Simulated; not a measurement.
Ti₅Ge₃ in space group P6_3/mcm (No. 193; Ti on 6g, Ti on 4d, Ge on 6g), DFT-r²SCAN with PAW potentials, all energies at zero smearing, with the estimated change up to a 700 eV cutoff added, with one set of potentials and settings (totals compare only within such a set). Cell of 16 atoms (10 Ti, 6 Ge): -50873.407 eV.

```
element              reference phase  E (eV/atom)
-------  ---------------------------  -----------
Ti       P6/mmm, 3 atoms in the cell   -2504.3941
Ge        Fd-3m, 2 atoms in the cell   -4302.9121
```

Formation energy per atom, worked out: (-50873.407 − 10×(-2504.3941) − 6×(-4302.9121))/16 = -0.750 eV/atom (-72 kJ per mol of atoms), at 0 K, without zero-point energy or fitted corrections.

Measured, for comparison: ΔH_f (eV/atom) -0.73 [room temperature; 298 K; as given in Amanda Wang, Ryan Kingsbury, Matthew McDermott et al., Scientific Reports (2021), doi:10.1038/s41598-021-94550-5] against -0.75. The calculation is for a static lattice.

The first step of the workflow began from a Materials Project structure, measured or hypothetical; the Crystallography Open Database files this formula in space group No. 193, but the cells were not matched. Whether it is the stable phase at ambient conditions was not checked. The cell was relaxed with r²SCAN under the symmetry of its start; its stability against distortions is not shown here. No spin polarisation was allowed. The references are the lowest solids computed at this level, not always the standard phases.

Potentials: the earlier of the program's two PAW sets. The files were generated under PBE; for other functionals the program regenerates the frozen cores, and for LDA and PBEsol the local potential too.
